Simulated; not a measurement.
**B2H2 (singlet): one geometry, many settings at a displaced geometry (v2)**

What do other methods and options give for B2H2 (singlet) at this geometry, and how long do they take?

Computed with an electronic-structure code, Gaussian basis. Level: the settings change from run to run.

12 further runs of the same task are left out: 3 for a known fault of the program, 1 for a mislabelled method, 3 that didn't finish, 5 set aside as unsound or not needed.

### 1 What is computed

The geometry is a PBE0/def2-TZVP stationary point (not a proven minimum) with its atoms shifted at random (size 0.100 Å).

4 atoms, charge 0, spin multiplicity 1.

Atoms are counted from 1 here; the program's logs count them from 0.

Bond lengths: B1–B2 1.759 Å, B1–H3 1.184 Å, B1–H4 1.278 Å. Angles: B2–B1–H3 121.1°, B2–B1–H4 120.4°, H3–B1–H4 117.5°.

### 2 BCCD(T)/6-31G*

The input, in.yaml:

```yaml
crystal:
  periodic: [false, false, false]
  atoms:
    - {symbol: B, position_ang: [0.079389, 0.000578, 0.746531]}
    - {symbol: B, position_ang: [-0.085485, 0.008952, -1.004340]}
    - {symbol: H, position_ang: [-0.008864, 1.000513, 1.373500]}
    - {symbol: H, position_ang: [0.074244, -1.102727, 1.391714]}
basis:
  gaussian: {orbitals: "6-31G*"}
magnetization: {spin_polarized: true, initial_magnetization: 0}
hamiltonian: {xc: {name: PBE0}}
correlation: {method: bccd_t, electrons: valence}
```

On the command line:

```bash
dft run in.yaml --threads 1 --pin off --events-out ev --progress --plain --max-ram 2393MiB
```

Output, shortened:

```text
Functional definition: PBE0
  name "PBE0"
  cite "Adamo & Barone, J. Chem. Phys. 110, 6158 (1999) doi:10.1063/1.478522"
  cite "Perdew, Burke & Ernzerhof, Phys. Rev. Lett. 77, 3865 (1996) doi:10.1103/PhysRevLett.77.3865"
  parent pbe
[...]
346 factors; integrals over basis functions are off by at most 7.4e-4 eV
[...]
mean field -1377.50984619 eV, -50.6225531379 hartree, gradient 9.8e-6 eV, S^2 0.868449; 8 other end points of the search recorded, 0 dependent functions left out
2 core orbitals not correlated: weight in the atoms' cores, before any rotation towards them, 1.000 or more for the frozen orbitals, at most 0.000 for the correlated occupied ones
reference -1370.24127775 eV, -50.3554381742 hartree; 4, 4 occupied and 28, 28 virtual orbitals, 346 factors
second order -3.16859964 eV of doubles, -0.15714371 eV of singles
cycle   1  -3.78195248 eV  change   -4.6e-1 eV  update   6.6e-2
[...]
cycle  22  -4.07618645 eV  change   -1.3e-6 eV  update   9.3e-6
perturbative correction -0.12546940 eV, -0.0046109153 hartree
Total energy: -1374.44293359 eV, -50.5098461785 hartree
```

Run time: 3 s. Hardware: 1 thread of Arm Neoverse V1, shared host.

From the report: ⟨S²⟩ of the determinant 0.868 (pure singlet: 0.00); correlation -4.2017 eV; largest double amplitude 0.08. The determinant is far from a pure spin state, so its energy mixes those of several spin states (harmless only where they are near-degenerate, as at dissociation).

### 3 NEVPT2(2,6)/def2-SVP

in.yaml: that of step 2 with these lines changed.

```diff
@@ -8,5 +8,3 @@
 basis:
-  gaussian: {orbitals: "6-31G*"}
-magnetization: {spin_polarized: true, initial_magnetization: 0}
-hamiltonian: {xc: {name: PBE0}}
-correlation: {method: bccd_t, electrons: valence}
+  gaussian: {orbitals: def2-SVP}
+correlation: {method: sc_nevpt2, electrons: valence, active_space: {window: {electrons: 2, orbitals: 6}}}
```

Same command.

Output:

```text
Functional definition: HF
  name "HF"
  cite "Fock, Z. Phys. 61, 126 (1930) doi:10.1007/BF01340294"
  parent pbe
  exchange = exact_x
  correlation = 0
394 factors; integrals over basis functions are off by at most 1.5e-3 eV
mean field evaluation 1: about -1368.0433 eV, gradient 1.1e1 eV
mean field evaluation 2: about -1368.0439 eV, gradient 1.1e1 eV
mean field evaluation 4: about -1368.8780 eV, gradient 8.5e-1 eV
mean field evaluation 8: about -1368.9022 eV, gradient 2.0e-1 eV
mean field evaluation 16: about -1367.7857 eV, gradient 3.5e0 eV
mean field -1368.90530743 eV, -50.3063421708 hartree, gradient 2.7e-6 eV, S^2 0.000000; 2 other end points of the search recorded, 0 dependent functions left out; unrestricted orbitals would lower it
reference -1368.90530743 eV, -50.3063421708 hartree; 6, 6 occupied and 32, 32 virtual orbitals, 394 factors
state -1370.13599441 eV, -50.3515690829 hartree
state -1370.13599441 eV, -50.3515690829 hartree; corrected -1372.83559899 eV, -50.4507777215 hartree
Total energy: -1372.83559899 eV, -50.4507777215 hartree
```

It took 2 s on 1 thread of Arm Neoverse V1, shared host.

From the report: 36 determinants; active occupations 1.84, 0.08, 0.07, 0.01, 0.00, 0.00.

### 4 HF/6-31G

in.yaml: that of step 3 with these lines changed.

```diff
@@ -8,3 +8,5 @@
 basis:
-  gaussian: {orbitals: def2-SVP}
-correlation: {method: sc_nevpt2, electrons: valence, active_space: {window: {electrons: 2, orbitals: 6}}}
+  gaussian: {orbitals: 6-31G}
+magnetization: {spin_polarized: false}
+hamiltonian: {xc: hf}
+output: {forces: true, orbitals: {seedname: orbitals}}
```

The command is unchanged.

Output, shortened:

```text
Functional definition: HF
  name "HF"
  cite "Fock, Z. Phys. 61, 126 (1930) doi:10.1007/BF01340294"
  parent pbe
[...]
316 factors; integrals over basis functions are off by at most 2.9e-4 eV
[...]
mean field -1369.44640291 eV, -50.3262270629 hartree, gradient 6.7e-5 eV, S^2 0.000000; 0 other end points of the search recorded, 0 dependent functions left out
[...]
reference -1369.44640291 eV, -50.3262270629 hartree; 6, 6 occupied and 16, 16 virtual orbitals, 316 factors
Total energy: -1369.44640291 eV, -50.3262270629 hartree
Atom 0 at     0.079389     0.000578     0.746531 Å, force    -0.390328    -1.609425     1.038852 eV/Å
Atom 1 at    -0.085485     0.008952    -1.004340 Å, force     0.084392    -0.028399    -0.343947 eV/Å
Atom 2 at    -0.008864     1.000513     1.373500 Å, force     0.154252     0.104217     0.161993 eV/Å
Atom 3 at     0.074244    -1.102727     1.391714 Å, force     0.151684     1.533607    -0.856898 eV/Å
Dipole moment:     0.099647     0.022955     0.402162 e Å
```

Wall time 0.15 s (1 thread of Arm Neoverse V1, shared host).

### 5 HF/cc-pVDZ

in.yaml: that of step 4 with these lines changed.

```diff
@@ -8,5 +8,6 @@
 basis:
-  gaussian: {orbitals: 6-31G}
+  gaussian: {orbitals: cc-pVDZ}
 magnetization: {spin_polarized: false}
 hamiltonian: {xc: hf}
-output: {forces: true, orbitals: {seedname: orbitals}}
+scf: {lower_state_search: off}
+output: {orbitals: {seedname: orbitals}}
```

The command is unchanged.

Output:

```text
Functional definition: HF
  name "HF"
  cite "Fock, Z. Phys. 61, 126 (1930) doi:10.1007/BF01340294"
  parent pbe
  exchange = exact_x
  correlation = 0
these checks for a lower state are left out or cut short: stability, starts, cluster_reference, orbital_swaps, neighbouring_geometries, increment
350 factors; integrals over basis functions are off by at most 8.5e-4 eV
mean field evaluation 1: about -1369.2877 eV, gradient 1.2e1 eV
mean field evaluation 2: about -1369.2873 eV, gradient 1.2e1 eV
mean field evaluation 4: about -1370.1380 eV, gradient 8.5e-1 eV
mean field evaluation 8: about -1370.1597 eV, gradient 2.0e-1 eV
mean field -1370.16300560 eV, -50.3525617258 hartree, gradient 2.4e-6 eV, S^2 0.000000; 0 other end points of the search recorded, 0 dependent functions left out
reference -1370.16300560 eV, -50.3525617258 hartree; 6, 6 occupied and 32, 32 virtual orbitals, 350 factors
Total energy: -1370.16300560 eV, -50.3525617258 hartree
Checks for a lower state left out: stability, starts, cluster_reference, orbital_swaps, neighbouring_geometries, increment
```

Wall time 0.12 s (1 thread of Arm Neoverse V1, shared host).

### 6 HF/def2-SVPD

in.yaml: that of step 5 with these lines changed.

```diff
@@ -8,6 +8,5 @@
 basis:
-  gaussian: {orbitals: cc-pVDZ}
+  gaussian: {orbitals: def2-SVPD}
 magnetization: {spin_polarized: false}
 hamiltonian: {xc: hf}
-scf: {lower_state_search: off}
-output: {orbitals: {seedname: orbitals}}
+output: {forces: true, orbitals: {seedname: orbitals}}
```

The command is unchanged.

Output, shortened:

```text
Functional definition: HF
  name "HF"
  cite "Fock, Z. Phys. 61, 126 (1930) doi:10.1007/BF01340294"
  parent pbe
[...]
557 factors; integrals over basis functions are off by at most 9.9e-4 eV
[...]
mean field -1368.94288060 eV, -50.3077229594 hartree, gradient 2.8e-5 eV, S^2 0.000000; 0 other end points of the search recorded, 0 dependent functions left out
[...]
reference -1368.94288060 eV, -50.3077229594 hartree; 6, 6 occupied and 50, 50 virtual orbitals, 557 factors
Total energy: -1368.94288060 eV, -50.3077229594 hartree
Atom 0 at     0.079389     0.000578     0.746531 Å, force    -0.430012    -1.703828     0.748616 eV/Å
Atom 1 at    -0.085485     0.008952    -1.004340 Å, force     0.109875    -0.025130    -0.176949 eV/Å
Atom 2 at    -0.008864     1.000513     1.373500 Å, force     0.150511     0.372719     0.248887 eV/Å
Atom 3 at     0.074244    -1.102727     1.391714 Å, force     0.169626     1.356240    -0.820553 eV/Å
Dipole moment:     0.109803     0.021461     0.484729 e Å
```

Run time: 0.36 s. Hardware: 1 thread of Arm Neoverse V1, shared host.

### 7 CCSDT on RHF/def2-SVP

in.yaml: that of step 6 with these lines changed.

```diff
@@ -8,5 +8,4 @@
 basis:
-  gaussian: {orbitals: def2-SVPD}
+  gaussian: {orbitals: def2-SVP}
 magnetization: {spin_polarized: false}
-hamiltonian: {xc: hf}
-output: {forces: true, orbitals: {seedname: orbitals}}
+correlation: {method: ccsdt, electrons: outside_noble_gas}
```

The command is unchanged.

Output, shortened:

```text
Functional definition: HF
  name "HF"
  cite "Fock, Z. Phys. 61, 126 (1930) doi:10.1007/BF01340294"
  parent pbe
[...]
692 factors; integrals over basis functions are off by at most 1.6e-7 eV
[...]
mean field -1368.90531104 eV, -50.3063423034 hartree, gradient 2.7e-6 eV, S^2 0.000000; 3 other end points of the search recorded, 0 dependent functions left out; unrestricted orbitals would lower it
[...]
determinant -1368.90531104 eV, -50.3063423034 hartree, with singles and doubles -1373.62329257 eV, -50.4797249268 hartree
determinant -1366.09952188 eV, -50.2032314535 hartree, with singles and doubles -1371.47504231 eV, -50.4007781856 hartree
2 core orbitals not correlated: weight in the atoms' cores, before any rotation towards them, 1.000 or more for the frozen orbitals, at most 0.000 for the correlated occupied ones
reference -1368.90531104 eV, -50.3063423034 hartree; 4, 4 occupied and 32, 32 virtual orbitals, 692 factors
second order -3.57644976 eV of doubles, -0.00000000 eV of singles
cycle   1  -4.31793287 eV  change   -7.4e-1 eV  update   8.1e-2
[...]
cycle  26  -4.86309948 eV  change    1.3e-7 eV  update   5.9e-7
Total energy: -1373.76841052 eV, -50.4850579129 hartree
```

It took 4.2 s on 1 thread of Arm Neoverse V1, shared host.

From the report: correlation -4.8631 eV; T1 0.018; largest double amplitude 0.14.

### 8 The runs in one table

```
                            level         correlated  functions  energy (eV)    time
BCCD(T)/6-31G* (on PBE0 orbitals)            valence         34   -1374.4429     3 s
             NEVPT2(2,6)/def2-SVP            valence         38   -1372.8356     2 s
                         HF/6-31G                            22   -1369.4464  0.15 s
                       HF/cc-pVDZ                            38   -1370.1630  0.12 s
                     HF/def2-SVPD                            56   -1368.9429  0.36 s
            CCSDT on RHF/def2-SVP  outside noble gas         38   -1373.7684   4.2 s
```

### 9 Outcome

| quantity | value |
| --- | --- |
| runs | 6 |
| quickest | HF/cc-pVDZ, 0.12 s |
| slowest | CCSDT on RHF/def2-SVP, 4.2 s |

**Reading.** Total energies in different bases, with other cores or another treatment of relativity can't be set against each other. CCSDT on RHF/def2-SVP took 35 times as long as HF/cc-pVDZ; the jobs differ in more than the method.
